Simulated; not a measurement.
**Question.** Ga₂Se₃ in space group Cc (No. 9; Pearson symbol mS20) is relaxed with PBEsol (plane waves, PAW). What lattice parameters of the conventional cell result?

**Answer.** a = 6.650 Å, b = 11.650 Å, c = 6.637 Å, β = 108.9°.

**Question.** Give the free coordinates with the occupied sites.

**Answer.** In one choice of origin and axes:

```
atom  site  symmetry       x       y       z
----  ----  --------  ------  ------  ------
Ga      4a         1  0.4697  0.7486  0.4950
Ga      4a         1  0.4999  0.0857  0.4988
Se      4a         1  0.3289  0.0779  0.1108
Se      4a         1  0.3714  0.4176  0.1418
Se      4a         1  0.3598  0.7371  0.1060
```

**Question.** Is it a metal or does it have a gap at this level?

**Answer.** A gap of 1.08 eV, direct.

Measured, for comparison: gap (eV) 2.05 [compiled measured gap; temperature not stated; as given in Manish Kothakonda, Aaron D. Kaplan, Eric B. Isaacs et al., ACS Materials Au (2022), arXiv:2208.02841] against 1.08 (1.03 with spin–orbit coupling). The calculation is for a static lattice.

The first step of the workflow began from a Materials Project structure, measured or hypothetical; the Crystallography Open Database files this formula in space group No. 9, but the cells were not matched. Its standing as an ambient phase is unchecked. Symmetry was held in the PBEsol relaxation; whether a distortion lowers the energy is not shown. Scalar-relativistic: spin–orbit coupling is off unless named, which matters more the heavier the elements.

Potentials: the later of the program's two PAW sets.
